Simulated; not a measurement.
## ZrS3: computed property card

ZrS3:
```
ZrS3
1.0
    5.19430     0.00000     0.00000
    0.00000     3.65042     0.00000
   -0.91585     0.00000     9.86017
Zr S
2 6
Cartesian
  0.84064   2.73782   6.31420
  3.43781   0.91261   3.54597
  4.48144   2.73782   1.97644
 -0.20299   0.91261   7.88374
  0.84090   0.91261   4.44214
  3.43755   2.73782   5.41803
  1.88026   0.91261   7.88932
  2.39819   2.73782   1.97085
```

Space group P2_1/m (No. 11); conventional cell a = 5.194 Å, b = 3.650 Å, c = 9.903 Å, α = γ = 90.00°, β = 95.31°.

Method: PBE (plane waves, PAW). Structure relaxed to zero pressure with the same functional. Other levels are named where they apply.

**Cell and energy**

- Volume per atom = 23.37 Å³
- Density = 3.33 g/cm³
- Formation energy from the elements (no fitted shifts) = -1.24 eV/atom

**Electronic structure**

- Band gap = 1.14 eV (indirect)
- Valence-band maximum = off the standard path, at k = (0.208, 0.000, -0.023) in fractions of the reciprocal vectors
- Conduction-band minimum = at B (k = 0.000, 0.000, 0.500 in fractions of the reciprocal vectors)
- Smallest direct gap on the standard path = 1.17 eV

Measured values beside these (the calculation is for a static lattice, so differences also hold thermal and zero-point effects unless the basis says static lattice):

| quantity | measured | PBE | basis and source |
|---|---|---|---|
| gap (eV) | 1.91 | 1.14 (no spin–orbit coupling) | measured, cited; temperature not stated; phase assumed; as given in Joshua O Island, Aday J Molina-Mendoza, Mariam Barawi et al., 2D Materials (2017), arXiv:1702.01865 |

The first step of the workflow began from a Materials Project structure, measured or hypothetical; the Crystallography Open Database copy checked does not list it. Whether it is the stable phase at ambient conditions was not checked. Symmetry was held in the PBE relaxation; whether a distortion lowers the energy is not shown. No spin polarisation was allowed. A crystal of weakly bound layers computed without a dispersion correction: the cell and the soft elastic constants depend strongly on that. The references are the lowest solids computed at this level, not always the standard phases. Scalar-relativistic: spin–orbit coupling is off unless named, which matters more the heavier the elements.

Potentials: the earlier of the program's two PAW sets.
